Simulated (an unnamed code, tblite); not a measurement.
## Bulk modulus of hexagonal BN: levels of theory against measurement

Reference value: 27.4 ± 0.9 GPa (measured, room temperature, not corrected to a static lattice; as tabulated in Muhammad et al. (2024), arXiv:2307.07533).

```
level (code)       value (GPa)  cell (Å³/atom)
-----------------  -----------  --------------
GFN1-xTB (tblite)         10.9            9.32
LDA (unnamed code)              27.1            8.71
PBE (unnamed code)        (withheld)           11.70
PBEsol (unnamed code)            9.3            9.57
r²SCAN (unnamed code)           19.8            9.33
```

Problem. Some entries are withheld; supply them.

Solution. 
- PBE (unnamed code), value (GPa): 1.5

Differences against the reference: GFN1-xTB -60 %, LDA -1.1 %, PBE -95 %, PBEsol -66 %, r²SCAN -28 %.

The reference is not for a static lattice or low temperature, so close values are not ranked against it. Off by more than 20 % (a bound picked here): GFN1-xTB (-60 %), PBE (-95 %), PBEsol (-66 %), r²SCAN (-28 %). The very large misses of PBE and PBEsol come from the missing dispersion: they hardly bind the layers, so the crystal is far too soft along the stacking axis. LDA lacks dispersion too, and its close value rests on a cancellation of errors.

The measured value isn't corrected to a static lattice, so vibrations enter the comparison. A static lattice is as a rule stiffer than a warm one, by over a tenth in soft solids.  GFN1-xTB: the method was fitted mainly to molecules. GFN1-xTB: the run uses a supercell at the zone centre in place of a k mesh. LDA, PBE, PBEsol, r²SCAN: the cell comes from a level without a dispersion term, which matters for the spacing of layers, chains or molecules. Each level is taken at its own relaxed cell. Cutoffs differ between the levels. The unnamed code's density-functional and Hartree–Fock values are scalar-relativistic unless marked +SOC, with PAW data made under PBE.

Differences are worked out from the printed values.
